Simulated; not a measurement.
SiRu in space group P2_13 (No. 198; Si on 4a, Ru on 4a), the unnamed program at the PBE level (PAW), all energies at zero smearing, with the estimated change up to a 700 eV cutoff added, with one set of potentials and settings (totals compare only within such a set). Cell of 8 atoms (4 Si, 4 Ru): -26063.253 eV.

```json
[
 {"element": "Si", "reference phase": "Fd-3m, 2 atoms in the cell", "E (eV/atom)": "-635.8114"},
 {"element": "Ru", "reference phase": "P6_3/mmc, 2 atoms in the cell", "E (eV/atom)": "-5878.7331"}
]
```

Formation energy per atom, worked out: (-26063.253 − 4×(-635.8114) − 4×(-5878.7331))/8 = -0.634 eV/atom (-61 kJ per mol of atoms), at 0 K, without zero-point energy or fitted corrections.

Measured, for comparison: ΔH_f (eV/atom) -0.60 [room temperature; 298 K; as given in Amanda Wang, Ryan Kingsbury, Matthew McDermott et al., Scientific Reports (2021), doi:10.1038/s41598-021-94550-5] against -0.63. The calculation is for a static lattice.

Symmetry was held in the PBE relaxation. The run is not spin-polarised. The references are the lowest solids computed at this level, not always the standard phases.

Potentials: the earlier of the program's two PAW sets.
